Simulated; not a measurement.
System: CH2, charge 0, triplet. CH2 (SMILES [CH2], triplet).
B3LYP-D3(BJ)/def2-TZVP minimum from the program:
```xyz
3

C      0.0094     0.0032     0.1026
H     -0.0192     0.9863    -0.3393
H     -0.0373    -1.0052    -0.2764
```
Charge 0, spin multiplicity 3.

Property: enthalpy of formation at 298 K (by atomisation, with harmonic B3LYP-D3(BJ) thermal terms and the atoms' measured values of the G2/97 table; no spin-orbit terms), in kJ/mol. Open shells are spin-unrestricted; no spin-orbit coupling. CBS(X,Y): correlation extrapolated as X^-3, Hartree-Fock from the larger set (Q,5: extrapolated as (X+1)exp(-9√X)). A bracket is a step between two methods taken in the basis named. The functionals are non-relativistic, so their misses hold any scalar relativity. Double hybrids freeze cores in their MP2 part. '+ core + X2C': CCSD(T) terms for core correlation (cc-pwCVTZ) and scalar relativity (cc-pVTZ-DK). Full CI freezes restricted core orbitals, also for open shells; the composite that ends in it estimates full CI at the basis-set limit. For partners of very few electrons the exact lower level stands in for a higher one.

Measured: 93.7 kcal/mol, 392.0 kJ/mol (G2/97 table in ASE (Curtiss et al.)); atomic spin-orbit terms, which the calculations lack, would raise the computed values.

Q: What does PBE/def2-TZVPD give here, and how do the other levels compare?

A: PBE gives 375.9 kJ/mol, 16.1 kJ/mol below it. Errors of the others: PBE0/def2-TZVPD -12.3; wB97M-V/def2-TZVPD 1.2; B2PLYP/def2-TZVPD 7.0; CCSD(T)/CBS(cc-pVQZ,cc-pV5Z) + core + X2C -0.3; CCSD(T)/CBS(cc-pVQZ,cc-pV5Z) + [CCSDT(Q) - CCSD(T)]/cc-pVQZ + [FCI - CCSDT(Q)]/cc-pVDZ + core + X2C -0.5 kJ/mol. Nearer than PBE: PBE0/def2-TZVPD, wB97M-V/def2-TZVPD, B2PLYP/def2-TZVPD, CCSD(T)/CBS(cc-pVQZ,cc-pV5Z) + core + X2C, CCSD(T)/CBS(cc-pVQZ,cc-pV5Z) + [CCSDT(Q) - CCSD(T)]/cc-pVQZ + [FCI - CCSDT(Q)]/cc-pVDZ + core + X2C.
